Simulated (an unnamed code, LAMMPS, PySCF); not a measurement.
**How well does each level of theory give the lattice constant a of rock-salt LiF?**

Reference value: 3.972 Å (measured, static lattice: zero-point anharmonic expansion removed, our sources range from 3.964 to 3.974; as tabulated in Mejia-Rodriguez and Trickey (2018), arXiv:1807.09216).

| level (code) | value (Å) |
|---|---|
| ionic model joung2008 (rigid ions, set for SPC/E water, LAMMPS) | 4.286 |
| LDA (unnamed code) | ? |
| PBE (unnamed code) | 4.068 |
| MP2 (PySCF) | 4.033 ± 0.02 |
| CCSD (PySCF) | 4.006 ± 0.02 |

What belongs in the gaps?


- LDA (unnamed code), value (Å): 3.909

Errors against the reference: ionic model joung2008 +7.91 %, LDA -1.59 %, PBE +2.42 %, MP2 +1.54 %, CCSD +0.86 %.

Of the ranked levels CCSD (+0.86 %) comes nearest. Among them ionic model joung2008 (+7.91 %) misses by most. Within 2 %: LDA, MP2, CCSD.

A ± on a computed value is a rough bar: the spread of its extrapolation, a floor set from checks against published values, or a statistical error. The MP2 and CCSD runs leave the Li 1s shell out of the correlation; their bars don't cover what that shifts, so part of their misses may come from it. The unnamed code's density-functional and Hartree–Fock values are scalar-relativistic unless marked +SOC, with PAW data made under PBE.

Empirical potentials (ionic model joung2008) are fitted to chosen data: where that held the value shown, agreement is built in, and what lay outside the fit can be far off.

Differences are worked out from the printed values.
